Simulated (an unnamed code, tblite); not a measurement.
Band gap of chalcopyrite AgGaS₂: levels of theory against measurement

Reference value: 2.73 eV (measured, temperature not stated, not corrected to a static lattice, direct or pseudo-direct at Γ; as tabulated in Ghosh et al. (2024), arXiv:2401.16805).

| level (code) | value (eV) | cell (Å³/atom) | difference (eV) |
|---|---|---|---|
| GFN1-xTB (tblite) | 0.94 | 21.76 | -1.79 |
| LDA+SOC (unnamed code) | 0.78 (direct) | 21.35 | -1.95 |
| BLYP (unnamed code) | 0.97 | 21.35 | -1.76 |
| PBE+SOC (unnamed code) | 0.99 (direct) | 21.35 | -1.74 |
| PBEsol+SOC (unnamed code) | 0.88 (direct) | 21.35 | -1.85 |
| RPBE (unnamed code) | 1.14 | 21.35 | -1.59 |
| r²SCAN+SOC (unnamed code) | 1.47 (direct) | 21.35 | -1.26 |
| B3LYP (VWN-RPA form) (unnamed code) | 2.39 | 21.35 | -0.34 |
| PBE0 (unnamed code) | 2.80 | 21.35 | +0.07 |

Leaving aside GFN1-xTB (doubt noted below): Once the reference is moved by up to 0.19 eV (a margin picked here for doubts on the reference and the settings, and for temperature and zero-point motion) and values within 0.03 eV count as equal, the nearest can be PBE0 (+0.07 eV) or B3LYP (VWN-RPA form) (-0.34 eV). Farthest off among them: LDA+SOC (-1.95 eV). Within 1 eV: B3LYP (VWN-RPA form), PBE0.

Semilocal Kohn–Sham gaps run low as a rule, and all computed gaps are for a static lattice, while measured ones hold electron–phonon shifts unless said otherwise. Levels without +SOC have no spin–orbit coupling; where heavier elements are present it shifts gaps, mostly down, and can invert bands.  GFN1-xTB: the gap is read on the k mesh or supercell of the run alone and can be too large. GFN1-xTB: the method was fitted mainly to molecules. Values are at the measured cell (atoms relaxed with PBEsol); GFN1-xTB at the level's own equilibrium cell. Cutoffs and k meshes differ between the levels. The unnamed code's density-functional and Hartree–Fock values are scalar-relativistic unless marked +SOC, with PAW data made under PBE.

Differences are worked out from the printed values.

The unnamed code is a first-principles code.
